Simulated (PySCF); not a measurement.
# F₂: NMR shifts and spin-spin couplings

Aim: predict the NMR shifts and spin-spin couplings of F₂ (`FF`).

Programs: PySCF 2.14.0, with density-fitted response routines of our own. Each step states its level of theory. These are calculated values for one molecule in the gas phase, unless marked as measured. Atoms are numbered from 0 throughout.

**What was measured.**

G. L. Stoychev, PhD thesis, Univ. Bonn 2021 (Stoychev, Auer, Izsak, Neese, JCTC 2018, 14, 619) reports, for the gas: ¹⁹F shielding of F0, F1 -233.2 ppm.

How close the calculation comes is told below.

## 1. Starting geometry

2 atoms, charge 0, multiplicity 1; geometry from: GFN2-xTB.

Bonds of the start (Å): F0–F1 1.40.

## 2. Shielding tensors: PBE0/pcSseg-1

What the job is given:

```
{"job": {"kind": "nmr", "xc": "PBE0", "basis": "pcSseg-1"}, "charge": 0, "multiplicity": 1}
F      0.703071    -0.002836    -0.002908
F     -0.700314     0.004104    -0.011240
```

With the program's defaults for keys left out, this is: GIAO PBE0/pcSseg-1 NMR shielding, non-relativistic, gas phase.

Output:

```text
coarse grid: 2176 points
cycle   1  E = -199.2733417330  dE =  4.592e-02  |g| = 2.409e-01  |ddm| = 1.167e+00
cycle   2  E = -199.2791252370  dE = -5.784e-03  |g| = 1.188e-01  |ddm| = 1.316e-01
cycle   3  E = -199.2809789655  dE = -1.854e-03  |g| = 1.707e-02  |ddm| = 4.820e-02
cycle   4  E = -199.2810127716  dE = -3.381e-05  |g| = 5.114e-03  |ddm| = 9.339e-03
cycle   5  E = -199.2810159863  dE = -3.215e-06  |g| = 4.939e-05  |ddm| = 2.246e-03
final grid: 23208 points
cycle   6  E = -199.3027180860  dE = -4.769e-06  |g| = 5.300e-04  |ddm| = 3.785e-03
cycle   7  E = -199.3027181076  dE = -2.166e-08  |g| = 3.198e-04  |ddm| = 4.238e-04
cycle   8  E = -199.3027181201  dE = -1.247e-08  |g| = 5.742e-05  |ddm| = 1.591e-04
cycle   9  E = -199.3027181205  dE = -4.305e-10  |g| = 2.978e-06  |ddm| = 2.792e-05
converged SCF energy = -199.3027181205

GIAO shielding tensors (ppm)
atom      isotropic    diamagn.    paramagn.     s11        s22        s33       span
  0 F     -220.102     462.225    -682.326   -574.454   -574.453    488.603   1063.057
  1 F     -220.102     462.225    -682.326   -574.454   -574.454    488.603   1063.057
```

It took 0.7 s on 1 thread, shared host.

Shifts follow as δ = σ(reference) − σ, with reference shieldings (ppm) from runs at the same level and on the same kind of geometry: ¹⁹F CFCl3 170.9. The references are single molecules in the gas phase, so shifts against H2O, NH3, PH3, H3PO4 or CFCl3 are not on the usual liquid scales and can be off by tens of ppm. Atoms listed in one row are averaged.

| atoms | environment | σ (ppm) | δ (ppm) | measured |
| --- | --- | --- | --- | --- |
| F0, F1 | fluorine bonded to F | -220.1 | 391.0 | -233.2 (σ) |

Measured values: gas; G. L. Stoychev, PhD thesis, Univ. Bonn 2021 (Stoychev, Auer, Izsak, Neese, JCTC 2018, 14, 619). (σ) marks an absolute shielding.

Charges from the same density, by scheme (e):

| atoms | Mulliken | IAO | Hirshfeld | ESP fit |
| --- | --- | --- | --- | --- |
| F0, F1 | 0.00 | 0.00 | 0.00 | 0.00 |

Mayer bond orders: F0–F1 0.97.

## 3. Spin-spin couplings: B3LYP/pcJ-1

What the job is given:

```
{"job": {"kind": "j", "xc": "B3LYP", "basis": "pcJ-1"}, "charge": 0, "multiplicity": 1}
F      0.703071    -0.002836    -0.002908
F     -0.700314     0.004104    -0.011240
```

Method: B3LYP/pcJ-1 indirect spin-spin coupling, non-relativistic, gas phase.

Output:

```text
coarse grid: 2176 points
cycle   1  E = -199.4822074932  dE =  4.510e-02  |g| = 2.545e-01  |ddm| = 1.151e+00
cycle   2  E = -199.4878657222  dE = -5.658e-03  |g| = 1.252e-01  |ddm| = 1.343e-01
cycle   3  E = -199.4897402239  dE = -1.875e-03  |g| = 1.458e-02  |ddm| = 4.830e-02
cycle   4  E = -199.4897608237  dE = -2.060e-05  |g| = 7.068e-03  |ddm| = 8.706e-03
cycle   5  E = -199.4897665936  dE = -5.770e-06  |g| = 5.582e-05  |ddm| = 2.906e-03
final grid: 23208 points
cycle   6  E = -199.5064177064  dE = -6.222e-05  |g| = 1.509e-03  |ddm| = 2.916e-03
cycle   7  E = -199.5064177454  dE = -3.903e-08  |g| = 9.129e-04  |ddm| = 8.230e-04
cycle   8  E = -199.5064178366  dE = -9.124e-08  |g| = 2.144e-04  |ddm| = 4.629e-04
cycle   9  E = -199.5064178420  dE = -5.325e-09  |g| = 2.650e-05  |ddm| = 9.143e-05
cycle  10  E = -199.5064178420  dE = -8.617e-11  |g| = 5.555e-07  |ddm| = 9.673e-06
converged SCF energy = -199.5064178420

Indirect spin-spin couplings (Hz)
  i      j    bonds     total        FC       PSO       DSO        SD
  0 F    1 F    1  15351.624   184.448  9545.893     2.313  5618.970
```

Wall time 0.7 s (1 thread, shared host).

A choice of the couplings up to four bonds, sorted by the number of bonds, with means over like pairs; isotopes 19F:

| pair | bonds | J (Hz) | Fermi contact (Hz) |
| --- | --- | --- | --- |
| F0–F1 | 1 | 15351.6 | 184.4 |

## 4. Summary of results

```
                                                                 quantity                      value
¹⁹F shifts against CFCl3 (PBE0/pcSseg-1, means over atoms taken as alike)                  391.0 ppm
                                 measured, and computed on the same scale    F0 σ -233.2, -220.1 ppm
                              largest coupling of the table (B3LYP/pcJ-1)  ¹J(F,F) F0–F1, 15351.6 Hz
```

**Reading.** The one measured ¹⁹F shielding is missed by +13.1 ppm (computed less measured, unscaled). Vibration and temperature are missing from the calculation, so part of the miss against the measured shifts is not the functional's. Of the pairs tabulated at B3LYP/pcJ-1, F0–F1 couples most strongly (15351.6 Hz; Fermi contact 184.4 Hz). Density functionals describe couplings to fluorine poorly, F–F couplings above all, so those rows are rough.
